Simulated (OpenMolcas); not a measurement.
**SSB-D (no dispersion term)/3-21G (Cholesky decomposition) run of SCl2O2 (SMILES O=S(=O)(Cl)Cl)**

Aim: a single-point energy of SCl2O2. 

The calculation is run with OpenMolcas 26.06.

2 further runs of the same task are left out: 2 set aside as unsound or not needed.

**What was measured.**

NIST CCCBDB quotes, for the gas: dipole moment 1.81 D.

The results are compared with them further down.

**1. The molecule**

SCl2O2 has 5 atoms, charge 0, and is taken as a singlet. SMILES: `O=S(=O)(Cl)Cl`. Geometry: relaxed at PBE0-D4/def2-TZVP.

Bond lengths: O1–S2 1.415 Å, S2–O3 1.416 Å, S2–Cl4 2.013 Å, S2–Cl5 2.013 Å. Angles: O1–S2–O3 123.0°, O1–S2–Cl4 107.8°, O1–S2–Cl5 107.8°, O3–S2–Cl4 107.8°, O3–S2–Cl5 107.8°, Cl4–S2–Cl5 100.5°.

**2. A single-point energy at SSB-D (no dispersion term)/3-21G (Cholesky decomposition)**

job.input

```
* Cl2O2S Kohn-Sham DFT
&GATEWAY
BasLib=$CurrDir
Coord
5
angstrom
O        0.866100       0.300300      -1.246600
S       -0.068500       0.126800      -0.197800
O       -1.381700       0.653700      -0.241000
Cl      -0.209600      -1.845200       0.179900
Cl       0.793700       0.764400       1.505600
Basis=3-21G
Group=NoSym
&SEWARD
Medium
&SCF
KSDFT=SSBD
PrOrbitals=1 1
```

The basis set 3-21G is read from a file made from the Basis Set Exchange's data (not shown).

Run with:

```bash
$ export MOLCAS_MEM=1860
$ pymolcas job.input > job.log
```

The program printed:

```text
--- Start Module: gateway ---

                                              &GATEWAY

                       available to each process: 1.9 GB of memory, 1 thread

 Basis Set     1 Label: O.3-21G
 Basis set is read from library:.
 basistype.tbl is not found

 Basis Set     2 Label: S.3-21G
 Basis set is read from library:.
 basistype.tbl is not found

 Basis Set     3 Label: O.3-21G
 Basis set is read from library:.
 basistype.tbl is not found

 Basis Set     4 Label: CL.3-21G
 Basis set is read from library:.
 basistype.tbl is not found

++    Symmetry information:
      ---------------------

                    Character Table for C1

                             E
                    a        1  x, y, xy, Rz, z, xz, Ry, yz, Rx, I
--

++    Basis set information:
      ----------------------

      Basis set label: O.3-21G.........

      Electronic valence basis set:
      ------------------
      Associated Effective Charge   8.000000 au
      Associated Actual Charge      8.000000 au
      Nuclear Model: Point charge

      Shell  nPrim  nBasis  Cartesian Spherical Contaminant
         s       6       3        X
         p       3       2        X

      Basis set label: S.3-21G.........

      Electronic valence basis set:
      ------------------
      Associated Effective Charge  16.000000 au
      Associated Actual Charge     16.000000 au
      Nuclear Model: Point charge

      Shell  nPrim  nBasis  Cartesian Spherical Contaminant
         s       9       4        X
         p       6       3        X

      Basis set label: O.3-21G.........

      Electronic valence basis set:
      ------------------
      Associated Effective Charge   8.000000 au
      Associated Actual Charge      8.000000 au
      Nuclear Model: Point charge

      Shell  nPrim  nBasis  Cartesian Spherical Contaminant
         s       6       3        X
         p       3       2        X

      Basis set label: CL.3-21G.........

      Electronic valence basis set:
      ------------------
      Associated Effective Charge  17.000000 au
      Associated Actual Charge     17.000000 au
      Nuclear Model: Point charge

      Shell  nPrim  nBasis  Cartesian Spherical Contaminant
         s       9       4        X
         p       6       3        X
--

++    Molecular structure info:
      -------------------------

                    ************************************************
                    **** Cartesian Coordinates / bohr, angstrom ****
                    ************************************************

     Center  Label                x              y              z                     x              y              z
        1      O1               1.636692       0.567485      -2.355733              0.866100       0.300300      -1.246600
        2      S2              -0.129446       0.239617      -0.373788             -0.068500       0.126800      -0.197800
        3      O3              -2.611035       1.235314      -0.455424             -1.381700       0.653700      -0.241000
        4      CL4             -0.396087      -3.486923       0.339962             -0.209600      -1.845200       0.179900
        5      CL5              1.499876       1.444507       2.845172              0.793700       0.764400       1.505600

                    ***************************************
                    *    InterNuclear Distances / bohr    *
                    ***************************************

               1 O1            2 S2            3 O3            4 CL4           5 CL5
    1 O1       0.000000
    2 S2       2.674854        0.000000
    3 O3       4.701101        2.675137        0.000000
    4 CL4      5.276095        3.803634        5.276187        0.000000
    5 CL5      5.276106        3.803702        5.276104        5.847200        0.000000

                    *******************************************
                    *    InterNuclear Distances / angstrom    *
                    *******************************************

               1 O1            2 S2            3 O3            4 CL4           5 CL5
    1 O1       0.000000
    2 S2       1.415472        0.000000
    3 O3       2.487715        1.415621        0.000000
    4 CL4      2.791989        2.012797        2.792038        0.000000
    5 CL5      2.791995        2.012832        2.791994        3.094205        0.000000

                    **************************************
                    *    Valence Bond Angles / degree    *
                    **************************************
                          Atom centers                 Phi
                      1 O1       2 S2       3 O3       122.97
--

            Nuclear Potential Energy            404.86614206 au

--- Stop Module: gateway /rc=_RC_ALL_IS_WELL_ ---

--- Start Module: seward ---

                                              &SEWARD

                       available to each process: 1.9 GB of memory, 1 thread

               SEWARD will generate:
                  Multipole Moment integrals up to order  2
                  Kinetic Energy integrals
                  Nuclear Attraction integrals (point charge)
                  One-Electron Hamiltonian integrals
                  Velocity integrals
                  Orbital angular momentum around (  0.1410  -0.2608   0.4068 )
                  Velocity quadrupole around (  0.1410  -0.2608   0.4068 )
                  Cholesky decomposed two-electron repulsion integrals
                   - CD Threshold:   1.00E-06

                   Integrals are discarded if absolute value <: 1.00E-40
                   Integral cutoff threshold is set to       <: 1.00E-40

            Nuclear Potential Energy            404.86614206 au

      Basis set specifications :
      Symmetry species         a
      Basis functions           57

--- Stop Module: seward /rc=_RC_ALL_IS_WELL_ ---

--- Start Module: scf ---

                                                &SCF

                       available to each process: 1.9 GB of memory, 1 thread

 ###############################################################################
 ###    WARNING:  Find_Functional: Dispersion corrections are                ###
 ###    not implemented!                                                     ###
 ###############################################################################
          Functional=GGA_X_SSB_D
++    Input section:
      --------------

      Header of the integral files:

      Cartesian coordinates in angstrom:
      -----------------------------------------------------
      No.  Label        X            Y            Z
      -----------------------------------------------------
       1   O1         0.86610000   0.30030000  -1.24660000
       2   S2        -0.06850000   0.12680000  -0.19780000
       3   O3        -1.38170000   0.65370000  -0.24100000
       4   CL4       -0.20960000  -1.84520000   0.17990000
       5   CL5        0.79370000   0.76440000   1.50560000
      -----------------------------------------------------
      Nuclear repulsion energy =  404.86614206
--

++    Orbital specifications:
      -----------------------

      Symmetry species               1
                                     a
      Frozen orbitals                0
      Occupied orbitals             33
      Secondary orbitals            24
      Deleted orbitals               0
      Total number of orbitals      57
      Number of basis functions     57
--

      Molecular charge                           0.000

      Numerical integration parameters
      --------------------------------
      Radial quadrature type:                         MHL
      Size of radial grid:                            75
      Lebedev angular grid:                           29
      Angular grid pruned with the crowding factor:  3.00E+00
                                 and fading factor:  6.00E+00
      Screening threshold for integral computation:   1.00E-11
      Radial quadrature accuracy:                     1.00E-25
      Maximum batch size:                             128
      AO values are stored on disk
      The same grid will be used for all iterations.

      DFT functional specifications
      -----------------------------
      Using Libxc version: 6.2.2
      Please cite the following reference:
      S. Lehtola, C. Steigemann, M. J.T. Oliveira, and M. A.L. Marques.,  SoftwareX 7, 1–5 (2018) doi:10.1016/j.softx.2017.11.002

      * Swart, Sola and Bickelhaupt dispersion
      * Perdew, Burke & Ernzerhof
        - J. P. Perdew, K. Burke, and M. Ernzerhof.,  Phys. Rev. Lett. 77, 3865 (1996) doi:10.1103/PhysRevLett.77.3865
        - J. P. Perdew, K. Burke, and M. Ernzerhof.,  Phys. Rev. Lett. 78, 1396 (1997) doi:10.1103/PhysRevLett.78.1396

++    Optimization specifications:
      ----------------------------

      SCF Algorithm: LK-Cholesky
      LK screening threshold:                     4.50E-02
      Local-Exchange (LK) algorithm.
       - the density matrix is decomposed
      D(i)-D(i-1) density differences are used
      Number of density matrices in core                 5
      Maximum number of NDDO SCF iterations            400
      Maximum number of HF SCF iterations              400
      Threshold for SCF energy change             1.00E-09
      Threshold for density matrix                1.00E-04
      Threshold for Fock matrix                   1.50E-04
      Threshold for linear dependence             1.00E-09
      Threshold at which DIIS is turned on        1.50E-01
      Maximum depth in the DIIS procedure                5
      Maximum depth in the BFGS Hessian update          30
      Threshold at which QNR/C2DIIS is turned on  7.50E-02
      Threshold for Norm(delta) (QNR/C2DIIS)      1.00E-03
      All orbitals punched on: SCFORB
--

      Input vectors read from INPORB
      Orbital file label: *Guess orbitals

++ Convergence information
                                   SSBD       iterations: Energy and convergence statistics

Iter     Tot. SSBD       One-elec.       Two-elec.     Energy      Max Dij or  Max Fij      DNorm      TNorm      AccCon     Time
         Energy          Energy          Energy        Change      Delta Norm                                                in Sec.

 The total and one-electron energies are shifted by a value of      1000. a.u.

   1  -465.766287375 -1916.240066413  1045.607636977   0.00E+00    6.63E-01*   2.80E-01*    1.13E+01   2.45E+02   None         0.
   2  -462.602745271 -1945.308478475  1077.839591143   3.16E+00*   4.61E-01*   1.25E-01*    9.72E+00   2.48E+02   EDIIS        0.
   3  -466.568045183 -1930.812582131  1059.378394887  -3.97E+00*   6.64E-01*   1.53E-01*    4.11E+00   2.47E+02   EDIIS        0.
   4  -466.401522539 -1927.242900150  1055.975235550   1.67E-01*   2.96E-01*   9.03E-02*    4.42E+00   2.46E+02   EDIIS        0.
   5  -466.720344522 -1923.831683119  1052.245196536  -3.19E-01*   2.74E-01*   6.32E-02*    2.16E+00   2.46E+02   EDIIS        0.
   6  -466.776140446 -1928.182127095  1056.539844588  -5.58E-02*   1.72E-01*   4.35E-02*    1.26E+00   2.46E+02   EDIIS        0.
   7  -466.845400079 -1927.142618658  1055.431076518  -6.93E-02*   1.39E-01*   2.93E-02*    9.31E-01   2.46E+02   EDIIS        0.
   8  -466.855049892 -1926.369375589  1054.648183636  -9.65E-03*   6.12E-02*   2.59E-02*    8.42E-01   2.46E+02   c2DIIS       0.
   9  -466.864980112 -1927.384254389  1055.653132216  -9.93E-03*   2.10E-01*   2.66E-02*    4.09E-01   2.46E+02   QNRc2DIIS    0.
  10  -466.810918908 -1925.785328543  1054.108267575   5.41E-02*   1.53E-01*   6.39E-02*    1.08E+00   2.46E+02   QNRc2DIIS    0.
  11  -466.873147432 -1926.703207111  1054.963917618  -6.22E-02*   2.28E-02*   1.10E-02*    7.95E-01   2.46E+02   QNRc2DIIS    0.
  12  -466.874202188 -1926.860906258  1055.120562009  -1.05E-03*   4.91E-03*   2.97E-03*    1.27E-01   2.46E+02   QNRc2DIIS    0.
  13  -466.874265193 -1926.886406823  1055.145999569  -6.30E-05*   5.22E-03*   1.50E-03*    2.47E-02   2.46E+02   QNRc2DIIS    0.
  14  -466.874282037 -1926.882722101  1055.142298004  -1.68E-05*   1.01E-03*   6.11E-04*    2.59E-02   2.46E+02   QNRc2DIIS    0.
  15  -466.874285101 -1926.886952371  1055.146525209  -3.06E-06*   2.00E-04    8.10E-05     5.10E-03   2.46E+02   QNRc2DIIS    0.
  16  -466.874285180 -1926.895965883  1055.155538643  -7.88E-08*   4.72E-05    1.82E-05     1.29E-03   2.46E+02   QNRc2DIIS    0.
  17  -466.874285186 -1926.893614341  1055.153187094  -5.89E-09*   6.58E-06    1.76E-06     3.12E-04   2.46E+02   QNRc2DIIS    0.
  18  -466.874285186 -1926.893715911  1055.153288664  -5.73E-11    3.39E-06    9.30E-07     4.46E-05   2.46E+02   QNRc2DIIS    0.

       Convergence after  18 Iterations
--

 *****************************************************************************************************************************
 *                                             SCF/KS-DFT Program, Final results                                             *
 *                                                       Final Results                                                       *
 *****************************************************************************************************************************

::    Total KS-DFT energy                           -1466.8742851858
      One-electron energy                           -2926.8937159109
      Two-electron energy                            1055.1532886643
      Nuclear repulsion energy                        404.8661420607
      Kinetic energy (interpolated)                  1459.8385456808
      Virial theorem                                    1.0048195326
      Total spin, S(S+1)                                0.0000000000
      Total spin, S                                     0.0000000000
      Max non-diagonal density matrix element           0.0000056274
      Max non-diagonal Fock matrix element              0.0000004273

      All orbitals with orbital energies smaller than  E(LUMO)+0.5 are printed

++    Molecular orbitals:
      -------------------

      Title: RKS-DFT orbitals

      Molecular orbitals for symmetry species 1: a

          Orbital            1         2         3         4         5         6         7         8         9        10
          Energy         -100.3128 -100.3126  -88.0337  -18.9364  -18.9361   -9.2877   -9.2869   -8.0538   -7.0606   -7.0605
          Occ. No.          2.0000    2.0000    2.0000    2.0000    2.0000    2.0000    2.0000    2.0000    2.0000    2.0000

          Orbital           11        12        13        14        15        16        17        18        19        20
          Energy           -7.0449   -7.0447   -7.0446   -7.0445   -6.0189   -6.0159   -6.0141   -1.2087   -1.0910   -0.9058
          Occ. No.          2.0000    2.0000    2.0000    2.0000    2.0000    2.0000    2.0000    2.0000    2.0000    2.0000

          Orbital           21        22        23        24        25        26        27        28        29        30
          Energy           -0.8564   -0.6423   -0.5693   -0.5305   -0.4939   -0.3753   -0.3726   -0.3712   -0.3654   -0.3554
          Occ. No.          2.0000    2.0000    2.0000    2.0000    2.0000    2.0000    2.0000    2.0000    2.0000    2.0000

          Orbital           31        32        33        34        35        36        37        38
          Energy           -0.3285   -0.3233   -0.3215   -0.1731   -0.0954    0.0063    0.0597    0.3237
          Occ. No.          2.0000    2.0000    2.0000    0.0000    0.0000    0.0000    0.0000    0.0000

--

++    Molecular charges:
      ------------------

      Mulliken charges per centre and basis function type
      ---------------------------------------------------

                O1      S2      O3      CL4     CL5
      1s       4.0439  5.4663  4.0439  5.9730  5.9730
      2px      1.4704  3.0101  1.2555  3.9250  3.7966
      2pz      1.3641  3.1888  1.6415  3.9160  3.4260
      2py      1.6249  3.2348  1.5625  3.2326  3.8512
      Total    8.5033 14.9000  8.5033 17.0467 17.0467

      N-E     -0.5033  1.1000 -0.5033 -0.0467 -0.0467

      Total electronic charge=   66.000000

      Total            charge=   -0.000000
--

++    Molecular properties:
      ---------------------

      Charge (e):
                      =   -0.0000
      Dipole Moment (debye):
      Origin of the operator (angstrom)=    0.0746   -0.1380    0.2153
                   X=  1.4322E-01               Y= -2.6471E-01               Z=  4.1183E-01           Total=  5.1008E-01
      Quadrupole Moment (debye*angstrom):
      Origin of the operator (angstrom)=    0.0746   -0.1380    0.2153
                  XX= -5.2203E+01              XY=  5.7778E-01              XZ=  9.0416E-01              YY= -4.9881E+01
                  YZ=  3.0088E-01              ZZ= -5.0783E+01
      In traceless form (debye*angstrom)
                  XX= -1.8714E+00              XY=  8.6667E-01              XZ=  1.3562E+00              YY=  1.6120E+00
                  YZ=  4.5132E-01              ZZ=  2.5950E-01
--

--- Stop Module: scf /rc=_RC_ALL_IS_WELL_ ---
--- Module scf spent 3 seconds ---

.##################.
.# Happy landing! #.
.##################.

    Timing: Wall=4.42 User=3.51 System=0.87
```

Run time: 4.8 s. Hardware: 1 thread of Arm Neoverse V1, shared host; peak memory 0.091 GiB.

**3. What came out**

At SSB-D (no dispersion term)/3-21G (Cholesky decomposition):

```
     quantity           value
 total energy  -1466.87429 Eh
dipole moment          0.51 D
  HOMO energy        -8.75 eV
  LUMO energy        -4.71 eV
HOMO–LUMO gap         4.04 eV
```

What this shows: The measured dipole moment is 1.81 D (NIST CCCBDB); the computed value is 1.30 D (72 %) too low.
